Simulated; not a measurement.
# [NO3]− (nitrate) at 6 levels

Aim: a comparison of 6 runs (UHF/STO-3G, SVWN5/STO-3G, UPBE0/STO-3G, wB97M-V/STO-3G, CCSDT/STO-3G, UCCSD(T)/STO-3G) of [NO3]− (nitrate). 

The results are computed with an electronic-structure code.

9 further runs of the same task are left out: 7 that didn't finish, 2 set aside as unsound or not needed.

**What is known from experiment.**

Infrared spectroscopy of nitrate enclosed in a cationic sodium tert-butoxide cage, [Na₁₃(OtBu)₁₂]⁺, gives the antisymmetric stretch at 1401 cm⁻¹ and the out-of-plane bend at 834 cm⁻¹ [2]. With ¹⁵N these bands move down to 1369 and 815 cm⁻¹, which confirms their origin [2]. The shifts of 32 and 19 cm⁻¹ test the calculated motion of nitrogen in each mode.

Infrared spectra of UV-photolysed ices, NH₃/O₂ and a water-poor H₂O/CO₂/NH₃/O₂ mixture, show two strong nitrate bands at 1385 and 1335 cm⁻¹ once heating to 160 K has driven off the ammonia; they almost vanish in water-dominated ices [1]. In the free, trigonal planar ion the antisymmetric stretch is doubly degenerate, so the pair probably reflects a degeneracy lifted by the surroundings. A calculation on the isolated ion gives one frequency here, not two.

Raman spectroscopy of the caged ion places the symmetric stretch at 1076 cm⁻¹, unchanged by ¹⁵N [2], as expected for a mode in which nitrogen stays at rest.

All these are observed fundamentals of an ion in contact with its neighbours. Anharmonicity puts the harmonic frequencies of the stretches higher, by roughly 1 to 3%.

Sources

[1] "Origin of the 6.85 micron band near young stellar objects: The ammonium ion (NH4+) revisited" (2002, arXiv:astro-ph/0212230)
[2] "Endohedral Mixed Aggregates: Sodium Alkoxide Cages with Organic or Inorganic Central Anions and Variable Hull" (2021, doi:10.1002/chem.202100912)

This is context; the session makes no direct comparison.

## (1) The molecule

The species is [NO3]− (4 atoms), meant as a singlet with charge -1. SMILES: `O=[N+]([O-])[O-]`. The O3–N2 distance was set to 1.558 Å, away from the relaxed value.

Bond lengths: O1–N2 1.247 Å, N2–O3 1.558 Å, N2–O4 1.247 Å. Angles: O1–N2–O3 120.0°, O1–N2–O4 120.0°, O3–N2–O4 120.0°.

## (2) A single-point energy at UHF/STO-3G (run 1)

input.yaml

```yaml
crystal:
  periodic: [false, false, false]
  atoms:
    - {symbol: O, position_ang: [0.178923, 0.802348, 1.167801]}
    - {symbol: "N", position_ang: [-0.117597, 0.278308, 0.076271]}
    - {symbol: O, position_ang: [0.470440, -1.113360, -0.305120]}
    - {symbol: O, position_ang: [-0.884547, 0.867638, -0.710149]}
basis:
  gaussian:
    orbitals: STO-3G
total_charge: -1
hamiltonian:
  xc: hf
accuracy: high
magnetization:
  spin_polarized: true
  initial_magnetization: 0
```

The run is started by

```bash
$ dft run input.yaml --threads 1 --pin off --max-ram 3480MiB --events-out events.jsonl --progress --plain --runs-dir runs
```

Log:

```text
Warning: RAYON_NUM_THREADS=1 ignored (pool sized by the plan → 1); use --threads N
Functional definition: HF
  name "HF"
  exchange = exact_x
  correlation = 0
368 factors; integrals over basis functions are off by at most 4.6e-8 eV
mean field evaluation 1: about -7468.2422 eV, gradient 4.6e1 eV
mean field evaluation 2: about -7468.3992 eV, gradient 4.6e1 eV
mean field evaluation 4: about -7480.7545 eV, gradient 7.0e0 eV
mean field evaluation 8: about -7481.4242 eV, gradient 2.5e-1 eV
mean field evaluation 16: about -7481.9892 eV, gradient 1.4e-2 eV
mean field evaluation 32: about -7468.3992 eV, gradient 4.6e1 eV
mean field evaluation 64: about -7466.7035 eV, gradient 1.3e1 eV
mean field evaluation 96: about -7479.7630 eV, gradient 1.2e1 eV
mean field evaluation 128: about -7475.7403 eV, gradient 7.0e0 eV
mean field evaluation 160: about -7476.5207 eV, gradient 7.7e0 eV
mean field evaluation 192: about -7468.4019 eV, gradient 4.6e1 eV
mean field -7481.98916490 eV, -274.9580303355 hartree, gradient 1.3e-8 eV, S^2 0.639180; 6 other end points of the search recorded, 0 dependent functions left out
reference -7481.98916490 eV, -274.9580303355 hartree; 16, 16 occupied and 4, 4 virtual orbitals, 368 factors
Total energy: -7481.98916490 eV, -274.9580303355 hartree
```

Run time: 0.64 s. Hardware: 1 thread of Arm Neoverse V1, shared host.

## (3) The energy at SVWN5/STO-3G (run 2)

input.yaml

```yaml
crystal:
  periodic: [false, false, false]
  atoms:
    - symbol: O
      position_ang: [0.178923, 0.802348, 1.167801]
    - symbol: N
      position_ang: [-0.117597, 0.278308, 0.076271]
    - symbol: O
      position_ang: [0.470440, -1.113360, -0.305120]
    - symbol: O
      position_ang: [-0.884547, 0.867638, -0.710149]
basis:
  gaussian: {orbitals: STO-3G}
total_charge: -1
accuracy: high
hamiltonian: {xc: {name: SVWN5}}
```

The run is started by

```bash
$ dft run input.yaml --threads 1 --pin off --max-ram 3480MiB --events-out events.jsonl --progress --plain --runs-dir runs
```

Log:

```text
Warning: RAYON_NUM_THREADS=1 ignored (pool sized by the plan → 1); use --threads N
Functional definition: SVWN5
  name "SVWN5"
  exchange = slater_x
  correlation = vwn5_c
368 factors; integrals over basis functions are off by at most 4.6e-8 eV
mean field evaluation 1: about -7452.4086 eV, gradient 5.8e1 eV
mean field evaluation 2: about -7338.2163 eV, gradient 1.9e2 eV
mean field evaluation 4: about -7435.8486 eV, gradient 8.1e1 eV
mean field evaluation 8: about -7462.3427 eV, gradient 3.2e-1 eV
mean field -7462.34337724 eV, -274.2360609556 hartree, gradient 8.2e-8 eV, S^2 0.000000; 0 other end points of the search recorded, 0 dependent functions left out
reference -7462.34337804 eV, -274.2360609851 hartree; 16, 16 occupied and 4, 4 virtual orbitals, 368 factors
Total energy: -7462.34337804 eV, -274.2360609851 hartree
```

Wall time 0.72 s (1 thread of Arm Neoverse V1, shared host).

Runs 3 to 4 aren't shown in full; the table further down has their settings and results.

## (4) The energy at CCSDT/STO-3G (run 5)

molecule.yaml

```yaml
crystal:
  periodic: [false, false, false]
  atoms:
    - {symbol: O, position_ang: [0.178923, 0.802348, 1.167801]}
    - {symbol: N, position_ang: [-0.117597, 0.278308, 0.076271]}
    - {symbol: O, position_ang: [0.470440, -1.113360, -0.305120]}
    - {symbol: O, position_ang: [-0.884547, 0.867638, -0.710149]}
basis:
  gaussian: {orbitals: STO-3G}
total_charge: -1
correlation: {method: ccsdt, frozen_orbitals: {"N": 1, O: 1}}
accuracy: high
scf: {omitted_lower_state_checks: [cluster_reference, increment]}
```

The run is started by

```bash
$ dft run molecule.yaml --threads 1 --pin off --max-ram 3480MiB --events-out events.jsonl --progress --plain --runs-dir runs
```

Log:

```text
Warning: RAYON_NUM_THREADS=1 ignored (pool sized by the plan → 1); use --threads N
Functional definition: HF
  name "HF"
  exchange = exact_x
  correlation = 0
these checks for a lower state are left out or cut short: cluster_reference, increment
368 factors; integrals over basis functions are off by at most 4.6e-8 eV
mean field evaluation 1: about -7468.2422 eV, gradient 6.5e1 eV
mean field evaluation 2: about -7468.3992 eV, gradient 6.5e1 eV
mean field evaluation 4: about -7480.7719 eV, gradient 9.8e0 eV
mean field evaluation 8: about -7481.4471 eV, gradient 1.3e-1 eV
mean field evaluation 16: about -7472.1648 eV, gradient 3.3e0 eV
mean field -7481.42518096 eV, -274.9373043083 hartree, gradient 3.2e-8 eV, S^2 0.000000; 1 other end points of the search recorded, 0 dependent functions left out; unrestricted orbitals would lower it
4 core orbitals not correlated: weight in the atoms' cores, before any rotation towards them, 1.000 or more for the frozen orbitals, at most 0.000 for the correlated occupied ones
reference -7481.42518096 eV, -274.9373043083 hartree; 12, 12 occupied and 4, 4 virtual orbitals, 368 factors
second order -5.25304967 eV of doubles, -0.00000000 eV of singles
cycle   1  -5.40651027 eV  change   -1.5e-1 eV  update   1.3e-1
cycle   2  -5.91787814 eV  change   -5.1e-1 eV  update   7.9e-2
cycle   3  -6.32432353 eV  change   -4.1e-1 eV  update   4.7e-2
cycle   4  -6.38133586 eV  change   -5.7e-2 eV  update   2.5e-2
cycle   5  -6.40446739 eV  change   -2.3e-2 eV  update   2.2e-2
cycle   6  -6.46521642 eV  change   -6.1e-2 eV  update   1.2e-2
cycle   7  -6.50880974 eV  change   -4.4e-2 eV  update   7.7e-3
cycle   8  -6.50048100 eV  change    8.3e-3 eV  update   3.0e-3
cycle   9  -6.50068666 eV  change   -2.1e-4 eV  update   1.4e-3
cycle  10  -6.50463618 eV  change   -3.9e-3 eV  update   6.5e-4
cycle  11  -6.50328845 eV  change    1.3e-3 eV  update   3.1e-4
cycle  12  -6.50338608 eV  change   -9.8e-5 eV  update   1.4e-4
cycle  13  -6.50333819 eV  change    4.8e-5 eV  update   8.4e-5
cycle  14  -6.50325431 eV  change    8.4e-5 eV  update   3.6e-5
cycle  15  -6.50326740 eV  change   -1.3e-5 eV  update   1.9e-5
cycle  16  -6.50329000 eV  change   -2.3e-5 eV  update   1.1e-5
cycle  17  -6.50327615 eV  change    1.4e-5 eV  update   5.5e-6
cycle  18  -6.50327788 eV  change   -1.7e-6 eV  update   2.8e-6
cycle  19  -6.50327533 eV  change    2.6e-6 eV  update   1.4e-6
cycle  20  -6.50327560 eV  change   -2.7e-7 eV  update   8.0e-7
cycle  21  -6.50327601 eV  change   -4.1e-7 eV  update   4.6e-7
cycle  22  -6.50327656 eV  change   -5.5e-7 eV  update   2.5e-7
cycle  23  -6.50327668 eV  change   -1.2e-7 eV  update   1.2e-7
cycle  24  -6.50327678 eV  change   -1.0e-7 eV  update   8.6e-8
cycle  25  -6.50327692 eV  change   -1.4e-7 eV  update   6.4e-8
cycle  26  -6.50327570 eV  change    1.2e-6 eV  update   1.9e-7
cycle  27  -6.50327574 eV  change   -4.1e-8 eV  update   8.3e-8
cycle  28  -6.50327545 eV  change    2.9e-7 eV  update   5.1e-8
cycle  29  -6.50327537 eV  change    9.0e-8 eV  update   2.0e-8
cycle  30  -6.50327538 eV  change   -1.9e-8 eV  update   9.1e-9
cycle  31  -6.50327539 eV  change   -2.2e-9 eV  update   5.5e-9
cycle  32  -6.50327538 eV  change    2.6e-9 eV  update   3.8e-9
cycle  33  -6.50327538 eV  change    4.0e-9 eV  update   3.2e-9
cycle  34  -6.50327537 eV  change    9.3e-9 eV  update   2.6e-9
cycle  35  -6.50327537 eV  change    4.2e-9 eV  update   1.1e-9
cycle  36  -6.50327537 eV  change   7.6e-10 eV  update  6.0e-10
Total energy: -7487.92845633 eV, -275.1762952699 hartree
Checks for a lower state left out: cluster_reference, increment
```

It took 1 s on 1 thread of Arm Neoverse V1, shared host.

## (5) A single-point energy at UCCSD(T)/STO-3G (run 6)

job.yaml

```yaml
crystal:
  periodic: [false, false, false]
  atoms:
    - {symbol: O, position_ang: [0.178923, 0.802348, 1.167801]}
    - {symbol: "N", position_ang: [-0.117597, 0.278308, 0.076271]}
    - {symbol: O, position_ang: [0.470440, -1.113360, -0.305120]}
    - {symbol: O, position_ang: [-0.884547, 0.867638, -0.710149]}
basis:
  gaussian:
    orbitals: STO-3G
total_charge: -1
correlation:
  method: ccsd_t
  frozen_orbitals: {"N": 1, O: 1}
magnetization:
  spin_polarized: true
scf:
  omitted_lower_state_checks: [cluster_reference, increment]
accuracy: high
```

The run is started by

```bash
$ dft run job.yaml --threads 1 --pin off --max-ram 3480MiB --events-out events.jsonl --progress --plain --runs-dir runs
```

Log:

```text
Warning: RAYON_NUM_THREADS=1 ignored (pool sized by the plan → 1); use --threads N
Functional definition: HF
  name "HF"
  exchange = exact_x
  correlation = 0
these checks for a lower state are left out or cut short: cluster_reference, increment
368 factors; integrals over basis functions are off by at most 4.6e-8 eV
mean field evaluation 1: about -7468.2422 eV, gradient 4.6e1 eV
mean field evaluation 2: about -7468.3992 eV, gradient 4.6e1 eV
mean field evaluation 4: about -7480.7545 eV, gradient 7.0e0 eV
mean field evaluation 8: about -7481.4242 eV, gradient 2.5e-1 eV
mean field evaluation 16: about -7481.9892 eV, gradient 1.4e-2 eV
mean field evaluation 32: about -7468.3992 eV, gradient 4.6e1 eV
mean field evaluation 64: about -7480.8368 eV, gradient 1.7e0 eV
mean field evaluation 96: about -7480.3991 eV, gradient 2.3e0 eV
mean field evaluation 128: about -7474.4000 eV, gradient 2.5e0 eV
mean field evaluation 160: about -7473.4171 eV, gradient 3.4e1 eV
mean field -7481.98916490 eV, -274.9580303355 hartree, gradient 1.3e-8 eV, S^2 0.639180; 15 other end points of the search recorded, 0 dependent functions left out
4 core orbitals not correlated: weight in the atoms' cores, before any rotation towards them, 1.000 or more for the frozen orbitals, at most 0.000 for the correlated occupied ones
reference -7481.98916490 eV, -274.9580303355 hartree; 12, 12 occupied and 4, 4 virtual orbitals, 368 factors
second order -3.52919550 eV of doubles, -0.00000000 eV of singles
cycle   1  -4.07736394 eV  change   -5.5e-1 eV  update   1.1e-1
cycle   2  -4.64389398 eV  change   -5.7e-1 eV  update   7.6e-2
cycle   3  -4.99836984 eV  change   -3.5e-1 eV  update   5.9e-2
cycle   4  -5.26176231 eV  change   -2.6e-1 eV  update   3.7e-2
cycle   5  -5.37569412 eV  change   -1.1e-1 eV  update   1.7e-2
cycle   6  -5.41441696 eV  change   -3.9e-2 eV  update   6.4e-3
cycle   7  -5.42181315 eV  change   -7.4e-3 eV  update   2.2e-3
cycle   8  -5.42210013 eV  change   -2.9e-4 eV  update   1.4e-3
cycle   9  -5.42405844 eV  change   -2.0e-3 eV  update   8.8e-4
cycle  10  -5.42438478 eV  change   -3.3e-4 eV  update   5.1e-4
cycle  11  -5.42451714 eV  change   -1.3e-4 eV  update   2.5e-4
cycle  12  -5.42470056 eV  change   -1.8e-4 eV  update   1.2e-4
cycle  13  -5.42478487 eV  change   -8.4e-5 eV  update   5.0e-5
cycle  14  -5.42477486 eV  change    1.0e-5 eV  update   2.6e-5
cycle  15  -5.42473400 eV  change    4.1e-5 eV  update   1.3e-5
cycle  16  -5.42470380 eV  change    3.0e-5 eV  update   5.0e-6
cycle  17  -5.42469476 eV  change    9.0e-6 eV  update   1.9e-6
cycle  18  -5.42469142 eV  change    3.3e-6 eV  update   9.1e-7
cycle  19  -5.42469066 eV  change    7.6e-7 eV  update   5.3e-7
cycle  20  -5.42469100 eV  change   -3.4e-7 eV  update   3.0e-7
cycle  21  -5.42469139 eV  change   -3.9e-7 eV  update   1.9e-7
cycle  22  -5.42469139 eV  change   2.9e-10 eV  update   1.2e-7
cycle  23  -5.42469152 eV  change   -1.3e-7 eV  update   7.7e-8
cycle  24  -5.42469157 eV  change   -5.3e-8 eV  update   6.9e-8
cycle  25  -5.42469119 eV  change    3.8e-7 eV  update   1.7e-7
cycle  26  -5.42469060 eV  change    5.9e-7 eV  update   1.0e-7
cycle  27  -5.42469037 eV  change    2.2e-7 eV  update   5.4e-8
cycle  28  -5.42469026 eV  change    1.1e-7 eV  update   2.9e-8
cycle  29  -5.42469024 eV  change    2.5e-8 eV  update   1.7e-8
cycle  30  -5.42469022 eV  change    1.8e-8 eV  update   9.7e-9
cycle  31  -5.42469021 eV  change    1.2e-8 eV  update   6.0e-9
cycle  32  -5.42469021 eV  change    2.9e-9 eV  update   4.3e-9
cycle  33  -5.42469021 eV  change   -4.8e-9 eV  update   2.9e-9
cycle  34  -5.42469022 eV  change   -7.4e-9 eV  update   1.7e-9
cycle  35  -5.42469022 eV  change   -3.6e-9 eV  update  7.6e-10
cycle  36  -5.42469022 eV  change  -4.9e-10 eV  update  2.3e-10
perturbative correction -0.32760038 eV, -0.0120390918 hartree
Total energy: -7487.74145549 eV, -275.1694231160 hartree
Checks for a lower state left out: cluster_reference, increment
```

Wall time 1.3 s (1 thread of Arm Neoverse V1, shared host).

## (6) Overview of the runs

```
run            level  frozen core orbitals  energy (Eh)  wall time
  1       UHF/STO-3G                     –  -274.958030     0.64 s
  2     SVWN5/STO-3G                     –  -274.236061     0.72 s
  3     UPBE0/STO-3G                     –  -276.024942      1.8 s
  4   wB97M-V/STO-3G                     –  -276.275777       17 s
  5     CCSDT/STO-3G                     4  -275.176295        1 s
  6  UCCSD(T)/STO-3G                     4  -275.169423      1.3 s
```

## (7) Outcome

| quantity | value |
| --- | --- |
| run 6: total energy | -275.16942 Eh |
| run 6: correlation energy (4 core orbitals frozen) | -211.4 mEh |
| run 6: (T) correction | -12.04 mEh |
| run 6: ⟨S²⟩ of the reference determinant | 0.639 |
| run 6: T1 diagnostic | 0.077 |

**Reading.** Below the UHF energy at the same shape and in the same basis (STO-3G): CCSDT -218.3 mEh; UCCSD(T) -211.4 mEh. Some of these start from another determinant than that one, so these aren't their correlation energies. Totals of different functionals can't be ranked against each other. In run 5 the log says that unrestricted orbitals would lower the reference, so the values rest on an unstable closed-shell determinant (other closed-shell runs at this shape may share the fault). In runs 1, 2, 3, 4, 5, 6 the basis is minimal, so the values are rough. Spin contamination of the reference: run 1 ⟨S²⟩ = 0.64, run 6 ⟨S²⟩ = 0.64. Where it is this large, the reference is a mixture of spin states, and values that rest on it are in doubt. All runs together took 23 s, the longest 17 s.
